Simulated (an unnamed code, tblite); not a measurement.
# The cluster Ca2O: a ladder of methods and basis sets

How do method and basis change the picture of the cluster Ca2O (singlet)?

The runs use the unnamed code, Gaussian basis; as each input shows.

Levels to be run: GFN1-xTB, GFN2-xTB, PBE-D4/def2-TZVP, r2SCAN-D4/def2-TZVP, PBE-QIDH/def2-TZVP, B2PLYP/def2-TZVP, HF/def2-TZVP, LC-ωPBE/def2-TZVP, revPBE-D4/def2-TZVP, PBE-D4/def2-SVP, PBE0-D4/def2-SVP, HF/6-31G, B3LYP-D4/6-31G, PBE0-D4/def2-TZVPD, PBE-D4/def2-TZVPD, r2SCAN-D4/def2-TZVPD, CCSD(T)/def2-TZVPP, MP2/def2-TZVP, RPA/def2-TZVP, CCSD(T)/def2-TZVPD.

1 further run of the same task is left out (set aside as unsound or not needed).

### Step 1. The structure

The singlet was relaxed beforehand with PBE0-D4/def2-TZVP. At that level it is the lowest of the isomers that a small search found.

3 atoms, charge 0, spin multiplicity 1.

Bond lengths: Ca1–O3 1.975 Å, Ca2–O3 1.975 Å. Angles: Ca1–O3–Ca2 115.5°.

PBE0-D4/def2-TZVP was run before; its log isn't repeated, and its numbers join the tables.

### Step 2. GFN1-xTB

Tight binding, by tblite at 300 K electronic temperature and without a spin-polarisation term:

```python
tblite.interface.Calculator('GFN1-xTB', numbers, positions, charge=0, uhf=0).singlepoint()
```

Energy -161.7667 eV, HOMO -6.98 eV, LUMO -5.95 eV.

### Step 3. GFN2-xTB

Tight binding, by tblite at 300 K electronic temperature and without a spin-polarisation term:

```python
tblite.interface.Calculator('GFN2-xTB', numbers, positions, charge=0, uhf=0).singlepoint()
```

Energy -135.0230 eV, HOMO -7.04 eV, LUMO -6.04 eV.

### Step 4. PBE-D4/def2-TZVP

start.molden holds the orbitals of an earlier run on this state, given as this run's starting guess.

The input, in.yaml:

```yaml
crystal:
  periodic: [false, false, false]
  atoms:
    - {symbol: Ca, position_ang: [-0.943238, 1.422066, 0.040359]}
    - {symbol: Ca, position_ang: [0.299101, -1.672192, -0.166932]}
    - {symbol: O, position_ang: [0.644137, 0.250126, 0.126573]}
basis:
  gaussian: {orbitals: def2-TZVP, initial_orbitals: start.molden}
hamiltonian: {xc: pbe, dispersion: d4}
scf: {omitted_lower_state_checks: [starts]}
output: {orbitals: {seedname: orbitals}}
```

Launch:

```console
> dft run in.yaml --threads 4 --pin off --events-out ev --progress --plain --max-ram 3916MiB
```

Output:

```text
Functional definition: PBE
  name "PBE"
  cite "Perdew, Burke & Ernzerhof, Phys. Rev. Lett. 77, 3865 (1996) doi:10.1103/PhysRevLett.77.3865"
  parent pbe
  parameter kappa = 0.804
  parameter beta = 0.06672455060314922
  exchange = pbe_x(kappa = kappa, mu = beta*pi^2/3)
  correlation = pbe_c(beta = beta)
these checks for a lower state are left out or cut short: starts
885 factors; their error is unknown
mean field evaluation 1: about -38911.4332 eV, gradient 8.2e0 eV
mean field evaluation 2: about -38911.5378 eV, gradient 2.0e-1 eV
mean field evaluation 4: about -38911.4597 eV, gradient 1.6e-1 eV
mean field -38911.45969050 eV, -1429.9697684913 hartree, gradient 3.5e-5 eV, S^2 0.000000; 0 other end points of the search recorded, 0 dependent functions left out
reference -38911.45972247 eV, -1429.9697696660 hartree; 24, 24 occupied and 79, 79 virtual orbitals, 885 factors
Total energy: -38911.51985501 eV, -1429.9719794962 hartree
Checks for a lower state left out: starts
```

Run time: 0.6 s. Hardware: 4 threads of Arm Neoverse V2, shared host.

HOMO -3.07 eV, LUMO -2.33 eV.

### Step 5. r2SCAN-D4/def2-TZVP

Changes to in.yaml since step 4:

```diff
@@ -8,3 +8,3 @@
   gaussian: {orbitals: def2-TZVP, initial_orbitals: start.molden}
-hamiltonian: {xc: pbe, dispersion: d4}
+hamiltonian: {xc: r2scan, dispersion: d4}
 scf: {omitted_lower_state_checks: [starts]}
```

The command is unchanged.

Output:

```text
Functional definition: r2SCAN
  name "r2SCAN"
  cite "Furness, Kaplan, Ning, Perdew & Sun, J. Phys. Chem. Lett. 11, 8208 (2020) doi:10.1021/acs.jpclett.0c02405"
  cite "Furness, Kaplan, Ning, Perdew & Sun, J. Phys. Chem. Lett. 11, 9248 (2020) doi:10.1021/acs.jpclett.0c03077"
  parent r2scan
  parameter k0 = 0.174
  parameter k1 = 0.065
  parameter a1 = 4.9479
  exchange = r2scan_x(k0 = k0, k1 = k1, a1 = a1)
  correlation = r2scan_c
these checks for a lower state are left out or cut short: starts
885 factors; their error is unknown
mean field evaluation 1: about -38922.3582 eV, gradient 4.4e0 eV
mean field evaluation 2: about -38922.3922 eV, gradient 7.3e-2 eV
mean field evaluation 4: about -38922.3098 eV, gradient 1.5e-4 eV
mean field evaluation 8: about -38922.3098 eV, gradient 9.9e-6 eV
mean field -38922.30983763 eV, -1430.3685040439 hartree, gradient 9.9e-6 eV, S^2 0.000000; 0 other end points of the search recorded, 0 dependent functions left out
reference -38922.30984833 eV, -1430.3685044369 hartree; 24, 24 occupied and 79, 79 virtual orbitals, 885 factors
Total energy: -38922.32050388 eV, -1430.3688960212 hartree
Checks for a lower state left out: starts
```

Run time: 1.5 s. Hardware: 4 threads of Arm Neoverse V2, shared host.

From the report: HOMO -3.07 eV, LUMO -2.27 eV.

### Step 6. PBE-QIDH/def2-TZVP

Changes to in.yaml since step 5:

```diff
@@ -8,4 +8,4 @@
   gaussian: {orbitals: def2-TZVP, initial_orbitals: start.molden}
-hamiltonian: {xc: r2scan, dispersion: d4}
+hamiltonian: {xc: {name: PBE-QIDH}}
 scf: {omitted_lower_state_checks: [starts]}
-output: {orbitals: {seedname: orbitals}}
+output: {forces: true}
```

Same command.

Output:

```text
Functional definition: PBE-QIDH
  name "PBE-QIDH"
  cite "Brémond, Sancho-García, Pérez-Jiménez & Adamo, J. Chem. Phys. 141, 031101 (2014) doi:10.1063/1.4890314"
  cite "Perdew, Burke & Ernzerhof, Phys. Rev. Lett. 77, 3865 (1996) doi:10.1103/PhysRevLett.77.3865"
  parameter a = 3^(-1/3)
  parameter c = 1/3
  exchange = (1 - a)*pbe_x + a*exact_x
  correlation = (1 - c)*pbe_c + c*(mp2_os + mp2_ss)
these checks for a lower state are left out or cut short: starts
968 factors; integrals over basis functions are off by at most 9.8e-4 eV
mean field evaluation 1: about -38899.9036 eV, gradient 1.5e1 eV
mean field evaluation 2: about -38900.2394 eV, gradient 7.2e-1 eV
mean field evaluation 4: about -38900.4288 eV, gradient 1.2e-2 eV
mean field evaluation 8: about -38900.4289 eV, gradient 1.5e-6 eV
mean field -38900.42885792 eV, -1429.5643928707 hartree, gradient 2.6e-6 eV, S^2 0.000000; 0 other end points of the search recorded, 0 dependent functions left out; unrestricted orbitals would lower it
11 core orbitals not correlated: weight in the atoms' cores, before any rotation towards them, 1.000 or more for the frozen orbitals, at most 0.000 for the correlated occupied ones
reference -38900.42886745 eV, -1429.5643932210 hartree; 13, 13 occupied and 79, 79 virtual orbitals, 968 factors
second order -20.83754662 eV of doubles, -0.00000000 eV of singles
the calculation of the forces begins
Total energy: -38907.37471632 eV, -1429.8196484590 hartree
Atom 0 at    -0.943238     1.422066     0.040359 Å, force    -0.173264     0.165976    -0.004607 eV/Å
Atom 1 at     0.299101    -1.672192    -0.166932 Å, force    -0.011301    -0.238045    -0.031710 eV/Å
Atom 2 at     0.644137     0.250126     0.126573 Å, force     0.184565     0.072070     0.036318 eV/Å
Dipole moment:     0.014508     0.005578     0.002844 e Å
Checks for a lower state left out: starts
```

Wall time 2.6 s (4 threads of Arm Neoverse V2, shared host).

 Doubts: restricted state is unstable towards broken spin symmetry.

### Step 7. B2PLYP/def2-TZVP

Changes to in.yaml since step 6:

```diff
@@ -8,4 +8,3 @@
   gaussian: {orbitals: def2-TZVP, initial_orbitals: start.molden}
-hamiltonian: {xc: {name: PBE-QIDH}}
+hamiltonian: {xc: {name: B2PLYP}}
 scf: {omitted_lower_state_checks: [starts]}
-output: {forces: true}
```

Launched as before.

Output:

```text
Functional definition: B2PLYP
  name "B2PLYP"
  cite "Grimme, J. Chem. Phys. 124, 034108 (2006) doi:10.1063/1.2148954"
  cite "Becke, Phys. Rev. A 38, 3098 (1988) doi:10.1103/PhysRevA.38.3098"
  cite "Lee, Yang & Parr, Phys. Rev. B 37, 785 (1988) doi:10.1103/PhysRevB.37.785"
  parameter a = 0.53
  parameter c = 0.27
  exchange = (1 - a)*b88_x + a*exact_x
  correlation = (1 - c)*lyp_c + c*(mp2_os + mp2_ss)
these checks for a lower state are left out or cut short: starts
968 factors; integrals over basis functions are off by at most 9.8e-4 eV
mean field evaluation 1: about -38909.4806 eV, gradient 8.3e0 eV
mean field evaluation 2: about -38909.6113 eV, gradient 3.6e-1 eV
mean field evaluation 4: about -38909.7641 eV, gradient 6.1e-3 eV
mean field evaluation 8: about -38909.7641 eV, gradient 1.8e-6 eV
mean field -38909.76411884 eV, -1429.9074573820 hartree, gradient 1.8e-6 eV, S^2 0.000000; 0 other end points of the search recorded, 0 dependent functions left out; unrestricted orbitals would lower it
11 core orbitals not correlated: weight in the atoms' cores, before any rotation towards them, 1.000 or more for the frozen orbitals, at most 0.000 for the correlated occupied ones
reference -38909.76423006 eV, -1429.9074614691 hartree; 13, 13 occupied and 79, 79 virtual orbitals, 968 factors
second order -22.82378153 eV of doubles, -0.00000000 eV of singles
Total energy: -38915.92665107 eV, -1430.1339262642 hartree
Checks for a lower state left out: starts
```

Wall time 1.3 s (4 threads of Arm Neoverse V2, shared host).

 Doubts: restricted state is unstable towards broken spin symmetry.

### Step 8. HF/def2-TZVP

Changes to in.yaml since step 7:

```diff
@@ -8,3 +8,4 @@
   gaussian: {orbitals: def2-TZVP, initial_orbitals: start.molden}
-hamiltonian: {xc: {name: B2PLYP}}
+hamiltonian: {xc: hf}
 scf: {omitted_lower_state_checks: [starts]}
+output: {orbitals: {seedname: orbitals}}
```

Launched as before.

Output:

```text
Functional definition: HF
  name "HF"
  cite "Fock, Z. Phys. 61, 126 (1930) doi:10.1007/BF01340294"
  parent pbe
  exchange = exact_x
  correlation = 0
these checks for a lower state are left out or cut short: starts
1112 factors; their error is unknown
mean field evaluation 1: about -38868.2945 eV, gradient 2.3e1 eV
mean field evaluation 2: about -38869.0211 eV, gradient 1.3e0 eV
mean field evaluation 4: about -38869.6585 eV, gradient 2.0e-1 eV
mean field -38869.65855416 eV, -1428.4336050645 hartree, gradient 6.8e-5 eV, S^2 0.000000; 0 other end points of the search recorded, 0 dependent functions left out
reference -38869.65855416 eV, -1428.4336050645 hartree; 24, 24 occupied and 79, 79 virtual orbitals, 1112 factors
Total energy: -38869.65855416 eV, -1428.4336050645 hartree
Checks for a lower state left out: starts
```

Wall time 0.35 s (4 threads of Arm Neoverse V2, shared host).

HOMO -4.11 eV, LUMO -0.49 eV.

### Step 9. LC-ωPBE/def2-TZVP

Changes to in.yaml since step 8:

```diff
@@ -8,3 +8,3 @@
   gaussian: {orbitals: def2-TZVP, initial_orbitals: start.molden}
-hamiltonian: {xc: hf}
+hamiltonian: {xc: {name: LC-wPBE}}
 scf: {omitted_lower_state_checks: [starts]}
```

Same command.

Output:

```text
Functional definition: LC-wPBE
  name "LC-wPBE"
  cite "Vydrov & Scuseria, J. Chem. Phys. 125, 234109 (2006) doi:10.1063/1.2409292"
  cite "Heyd & Scuseria, J. Chem. Phys. 120, 7274 (2004) doi:10.1063/1.1668634"
  cite "Ernzerhof & Perdew, J. Chem. Phys. 109, 3313 (1998) doi:10.1063/1.476928"
  cite "Perdew, Burke & Ernzerhof, Phys. Rev. Lett. 77, 3865 (1996) doi:10.1103/PhysRevLett.77.3865"
  parent pbe
  parameter omega = 0.4/bohr
  exchange = pbe_x_sr(omega) + exact_x_lr(omega)
  correlation = pbe_c
these checks for a lower state are left out or cut short: starts
885 factors; their error is unknown
331 factors; integrals over basis functions are off by at most 4.1e-5 eV
mean field evaluation 1: about -38914.8325 eV, gradient 8.1e0 eV
mean field evaluation 2: about -38914.9744 eV, gradient 2.7e-1 eV
mean field evaluation 4: about -38914.8945 eV, gradient 3.6e-3 eV
mean field evaluation 8: about -38914.8945 eV, gradient 2.1e-5 eV
mean field -38914.89454819 eV, -1430.0959971832 hartree, gradient 2.1e-5 eV, S^2 0.000000; 0 other end points of the search recorded, 0 dependent functions left out
reference -38914.89454820 eV, -1430.0959971833 hartree; 24, 24 occupied and 79, 79 virtual orbitals, 885 factors
Total energy: -38914.89454820 eV, -1430.0959971833 hartree
Checks for a lower state left out: starts
```

Wall time 0.85 s (4 threads of Arm Neoverse V2, shared host).

HOMO -4.65 eV, LUMO -0.77 eV.

### Step 10. revPBE-D4/def2-TZVP

Changes to in.yaml since step 9:

```diff
@@ -8,3 +8,3 @@
   gaussian: {orbitals: def2-TZVP, initial_orbitals: start.molden}
-hamiltonian: {xc: {name: LC-wPBE}}
+hamiltonian: {xc: {name: revPBE}, dispersion: d4}
 scf: {omitted_lower_state_checks: [starts]}
```

Same command.

Output:

```text
Functional definition: revPBE
  name "revPBE"
  cite "Zhang & Yang, Phys. Rev. Lett. 80, 890 (1998) doi:10.1103/PhysRevLett.80.890"
  cite "Perdew, Burke & Ernzerhof, Phys. Rev. Lett. 77, 3865 (1996) doi:10.1103/PhysRevLett.77.3865"
  parameter kappa = 1.245
  parameter beta = 0.06672455060314922
  exchange = pbe_x(kappa = kappa, mu = beta*pi^2/3)
  correlation = pbe_c(beta = beta)
these checks for a lower state are left out or cut short: starts
885 factors; their error is unknown
mean field evaluation 1: about -38919.2384 eV, gradient 7.6e0 eV
mean field evaluation 2: about -38919.3220 eV, gradient 1.8e-1 eV
mean field evaluation 4: about -38919.2437 eV, gradient 1.6e-1 eV
mean field -38919.24369484 eV, -1430.2558253746 hartree, gradient 3.6e-5 eV, S^2 0.000000; 0 other end points of the search recorded, 0 dependent functions left out
reference -38919.24373419 eV, -1430.2558268207 hartree; 24, 24 occupied and 79, 79 virtual orbitals, 885 factors
Total energy: -38919.37416406 eV, -1430.2606200301 hartree
Checks for a lower state left out: starts
```

Wall time 0.65 s (4 threads of Arm Neoverse V2, shared host).

Report: HOMO -3.00 eV, LUMO -2.26 eV.

### Step 11. PBE-D4/def2-SVP

Changes to in.yaml since step 10:

```diff
@@ -7,4 +7,4 @@
 basis:
-  gaussian: {orbitals: def2-TZVP, initial_orbitals: start.molden}
-hamiltonian: {xc: {name: revPBE}, dispersion: d4}
+  gaussian: {orbitals: def2-SVP, initial_orbitals: start.molden}
+hamiltonian: {xc: pbe, dispersion: d4}
 scf: {omitted_lower_state_checks: [starts]}
```

Same command.

Output:

```text
Functional definition: PBE
  name "PBE"
  cite "Perdew, Burke & Ernzerhof, Phys. Rev. Lett. 77, 3865 (1996) doi:10.1103/PhysRevLett.77.3865"
  parent pbe
  parameter kappa = 0.804
  parameter beta = 0.06672455060314922
  exchange = pbe_x(kappa = kappa, mu = beta*pi^2/3)
  correlation = pbe_c(beta = beta)
these checks for a lower state are left out or cut short: starts
711 factors; their error is unknown
mean field evaluation 1: about -38904.1959 eV, gradient 7.2e0 eV
mean field evaluation 2: about -38904.3694 eV, gradient 2.7e-1 eV
mean field evaluation 4: about -38904.3559 eV, gradient 2.7e-2 eV
mean field -38904.35592212 eV, -1429.7087098182 hartree, gradient 7.2e-6 eV, S^2 0.000000; 0 other end points of the search recorded, 0 dependent functions left out
reference -38904.35595871 eV, -1429.7087111629 hartree; 24, 24 occupied and 38, 38 virtual orbitals, 711 factors
Total energy: -38904.41609125 eV, -1429.7109209931 hartree
Checks for a lower state left out: starts
```

It took 0.45 s on 4 threads of Arm Neoverse V2, shared host.

From the report: HOMO -3.04 eV, LUMO -2.30 eV.

### Step 12. PBE0-D4/def2-SVP

Changes to in.yaml since step 11:

```diff
@@ -8,3 +8,3 @@
   gaussian: {orbitals: def2-SVP, initial_orbitals: start.molden}
-hamiltonian: {xc: pbe, dispersion: d4}
+hamiltonian: {xc: pbe0, dispersion: d4}
 scf: {omitted_lower_state_checks: [starts]}
```

The command is unchanged.

Output:

```text
Functional definition: PBE0
  name "PBE0"
  cite "Adamo & Barone, J. Chem. Phys. 110, 6158 (1999) doi:10.1063/1.478522"
  cite "Perdew, Burke & Ernzerhof, Phys. Rev. Lett. 77, 3865 (1996) doi:10.1103/PhysRevLett.77.3865"
  parent pbe
  parameter a = 0.25
  parameter kappa = 0.804
  parameter beta = 0.06672455060314922
  exchange = (1 - a)*pbe_x(kappa = kappa, mu = beta*pi^2/3) + a*exact_x
  correlation = pbe_c(beta = beta)
these checks for a lower state are left out or cut short: starts
678 factors; integrals over basis functions are off by at most 3.6e-4 eV
mean field evaluation 1: about -38906.0193 eV, gradient 5.0e0 eV
mean field evaluation 2: about -38906.0787 eV, gradient 7.0e-2 eV
mean field evaluation 4: about -38906.3335 eV, gradient 1.8e-2 eV
mean field evaluation 8: about -38906.3335 eV, gradient 2.7e-5 eV
mean field -38906.33350375 eV, -1429.7813846028 hartree, gradient 2.7e-5 eV, S^2 0.000000; 0 other end points of the search recorded, 0 dependent functions left out
reference -38906.33353049 eV, -1429.7813855853 hartree; 24, 24 occupied and 38, 38 virtual orbitals, 678 factors
Total energy: -38906.38408943 eV, -1429.7832435922 hartree
Checks for a lower state left out: starts
```

It took 0.55 s on 4 threads of Arm Neoverse V2, shared host.

Report: HOMO -3.44 eV, LUMO -1.92 eV.

### Step 13. HF/6-31G

Changes to in.yaml since step 12:

```diff
@@ -7,4 +7,4 @@
 basis:
-  gaussian: {orbitals: def2-SVP, initial_orbitals: start.molden}
-hamiltonian: {xc: pbe0, dispersion: d4}
+  gaussian: {orbitals: 6-31G}
+hamiltonian: {xc: hf}
 scf: {omitted_lower_state_checks: [starts]}
```

Same command.

Output:

```text
Functional definition: HF
  name "HF"
  cite "Fock, Z. Phys. 61, 126 (1930) doi:10.1007/BF01340294"
  parent pbe
  exchange = exact_x
  correlation = 0
these checks for a lower state are left out or cut short: starts
677 factors; integrals over basis functions are off by at most 3.5e-4 eV
mean field evaluation 1: about -38857.0867 eV, gradient 6.3e1 eV
mean field evaluation 2: about -38857.3356 eV, gradient 6.3e1 eV
mean field evaluation 4: about -38866.0614 eV, gradient 8.5e0 eV
mean field evaluation 8: about -38866.4702 eV, gradient 9.6e-1 eV
mean field evaluation 16: about -38866.4819 eV, gradient 1.6e-5 eV
mean field -38866.48188072 eV, -1428.3168644689 hartree, gradient 5.4e-5 eV, S^2 0.000000; 0 other end points of the search recorded, 0 dependent functions left out
reference -38866.48188072 eV, -1428.3168644689 hartree; 24, 24 occupied and 43, 43 virtual orbitals, 677 factors
Total energy: -38866.48188072 eV, -1428.3168644689 hartree
Checks for a lower state left out: starts
```

It took 0.25 s on 4 threads of Arm Neoverse V2, shared host.

HOMO -4.09 eV, LUMO -0.47 eV.

### Step 14. B3LYP-D4/6-31G

Changes to in.yaml since step 13:

```diff
@@ -8,3 +8,3 @@
   gaussian: {orbitals: 6-31G}
-hamiltonian: {xc: hf}
+hamiltonian: {xc: {name: B3LYP}, dispersion: d4}
 scf: {omitted_lower_state_checks: [starts]}
```

Same command.

Output:

```text
Functional definition: B3LYP
  name "B3LYP"
  cite "Stephens, Devlin, Chabalowski & Frisch, J. Phys. Chem. 98, 11623 (1994) doi:10.1021/j100096a001"
  cite "Becke, Phys. Rev. A 38, 3098 (1988) doi:10.1103/PhysRevA.38.3098"
  cite "Lee, Yang & Parr, Phys. Rev. B 37, 785 (1988) doi:10.1103/PhysRevB.37.785"
  cite "Vosko, Wilk & Nusair, Can. J. Phys. 58, 1200 (1980) doi:10.1139/p80-159"
  parameter a0 = 0.2
  parameter ax = 0.72
  parameter ac = 0.81
  exchange = (1 - a0 - ax)*slater_x + ax*b88_x + a0*exact_x
  correlation = (1 - ac)*vwn_rpa_c + ac*lyp_c
these checks for a lower state are left out or cut short: starts
677 factors; integrals over basis functions are off by at most 3.5e-4 eV
mean field evaluation 1: about -38909.3294 eV, gradient 8.0e1 eV
mean field evaluation 2: about -38683.3626 eV, gradient 1.8e2 eV
mean field evaluation 4: about -38918.4726 eV, gradient 4.9e1 eV
mean field evaluation 8: about -38923.2774 eV, gradient 3.6e-1 eV
mean field evaluation 16: about -38923.2781 eV, gradient 7.0e-5 eV
mean field -38923.27806867 eV, -1430.4040858780 hartree, gradient 6.6e-5 eV, S^2 0.000000; 0 other end points of the search recorded, 0 dependent functions left out
reference -38923.27824595 eV, -1430.4040923931 hartree; 24, 24 occupied and 43, 43 virtual orbitals, 677 factors
Total energy: -38923.37932866 eV, -1430.4078071142 hartree
Checks for a lower state left out: starts
```

Wall time 0.75 s (4 threads of Arm Neoverse V2, shared host).

Report: HOMO -3.41 eV, LUMO -2.06 eV.

### Step 15. PBE0-D4/def2-TZVPD

Changes to in.yaml since step 14:

```diff
@@ -7,4 +7,4 @@
 basis:
-  gaussian: {orbitals: 6-31G}
-hamiltonian: {xc: {name: B3LYP}, dispersion: d4}
+  gaussian: {orbitals: def2-TZVPD, initial_orbitals: start.molden}
+hamiltonian: {xc: pbe0, dispersion: d4}
 scf: {omitted_lower_state_checks: [starts]}
```

Same command.

Output:

```text
Functional definition: PBE0
  name "PBE0"
  cite "Adamo & Barone, J. Chem. Phys. 110, 6158 (1999) doi:10.1063/1.478522"
  cite "Perdew, Burke & Ernzerhof, Phys. Rev. Lett. 77, 3865 (1996) doi:10.1103/PhysRevLett.77.3865"
  parent pbe
  parameter a = 0.25
  parameter kappa = 0.804
  parameter beta = 0.06672455060314922
  exchange = (1 - a)*pbe_x(kappa = kappa, mu = beta*pi^2/3) + a*exact_x
  correlation = pbe_c(beta = beta)
these checks for a lower state are left out or cut short: starts
982 factors; their error is unknown
mean field evaluation 1: about -38913.2985 eV, gradient 5.5e0 eV
mean field evaluation 2: about -38913.3473 eV, gradient 8.8e-2 eV
mean field evaluation 4: about -38913.4439 eV, gradient 1.2e-4 eV
mean field evaluation 8: about -38913.4439 eV, gradient 2.4e-5 eV
mean field -38913.44388116 eV, -1430.0426861532 hartree, gradient 2.4e-5 eV, S^2 0.000000; 0 other end points of the search recorded, 0 dependent functions left out
reference -38913.44390461 eV, -1430.0426870146 hartree; 24, 24 occupied and 88, 88 virtual orbitals, 982 factors
Total energy: -38913.49446355 eV, -1430.0445450215 hartree
Checks for a lower state left out: starts
```

It took 0.9 s on 4 threads of Arm Neoverse V2, shared host.

HOMO -3.47 eV, LUMO -1.96 eV.

### Step 16. PBE-D4/def2-TZVPD

Changes to in.yaml since step 15:

```diff
@@ -8,3 +8,3 @@
   gaussian: {orbitals: def2-TZVPD, initial_orbitals: start.molden}
-hamiltonian: {xc: pbe0, dispersion: d4}
+hamiltonian: {xc: pbe, dispersion: d4}
 scf: {omitted_lower_state_checks: [starts]}
```

The command is unchanged.

Output:

```text
Functional definition: PBE
  name "PBE"
  cite "Perdew, Burke & Ernzerhof, Phys. Rev. Lett. 77, 3865 (1996) doi:10.1103/PhysRevLett.77.3865"
  parent pbe
  parameter kappa = 0.804
  parameter beta = 0.06672455060314922
  exchange = pbe_x(kappa = kappa, mu = beta*pi^2/3)
  correlation = pbe_c(beta = beta)
these checks for a lower state are left out or cut short: starts
918 factors; their error is unknown
mean field evaluation 1: about -38911.4334 eV, gradient 1.0e1 eV
mean field evaluation 2: about -38911.5806 eV, gradient 2.5e-1 eV
mean field evaluation 4: about -38911.5025 eV, gradient 1.6e-1 eV
mean field -38911.50249589 eV, -1429.9713415602 hartree, gradient 3.6e-5 eV, S^2 0.000000; 0 other end points of the search recorded, 0 dependent functions left out
reference -38911.50252733 eV, -1429.9713427156 hartree; 24, 24 occupied and 88, 88 virtual orbitals, 918 factors
Total energy: -38911.56265987 eV, -1429.9735525458 hartree
Checks for a lower state left out: starts
```

Run time: 0.7 s. Hardware: 4 threads of Arm Neoverse V2, shared host.

HOMO -3.06 eV, LUMO -2.33 eV.

(Part 1 of 2 ends here.)
